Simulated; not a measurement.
In the unnamed program at the r²SCAN level (PAW), Pd in the fcc (Cu type) structure (Fm-3m) relaxes to a = 3.907 Å. Pd has 12 nearest neighbours from 2.76 Å (cuboctahedral).

Electronic character: metallic (no gap).

Measured, for comparison: a (Å) 3.876 [static lattice; 0 K; as given in Daniel Mejia-Rodriguez, S. B. Trickey, Physical review. B. (2018), arXiv:1807.09216] against 3.907. The calculation is for a static lattice.

Symmetry was held in the r²SCAN relaxation. No spin polarisation was allowed. Spin–orbit coupling is left out wherever it is not named.

Potentials: the later of the program's two PAW sets.
